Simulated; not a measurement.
InSb:
```yaml
crystal:
  lattice:
    - [0.00000, 3.31752, 3.31752]
    - [3.31752, 0.00000, 3.31752]
    - [3.31752, 3.31752, 0.00000]
  atoms:
    - { symbol: Sb, position: [0.75000, 0.75000, 0.75000] }
    - { symbol: In, position: [0.00000, 0.00000, 0.00000] }
```

Relaxed with PBE.

Question: Decompose the optical modes at the zone centre into irreducible representations, and say which are infrared and Raman allowed.

Answer: Point group -43m: Γ_opt = T2. Infrared: T2. Raman: T2.

Question: Assign frequencies (DFPT, PBE (plane waves, PAW)).

Answer: T2 164 cm⁻¹.

Space group F-43m (zinc blende). The cell was relaxed with PBE under the symmetry of its start; phonons on a q-mesh show no instability. The measured gap is 0.26 eV (E0, Γ; static lattice; as given in arXiv:2302.06325), which this level misses. As this level gives no gap, phonon frequencies hold no LO–TO term and depend on the k-mesh and smearing (Fermi–Dirac, 0.1 eV here). Scalar-relativistic: spin–orbit coupling is off unless named, which matters more the heavier the elements.

Potentials: the later of the program's two PAW sets.
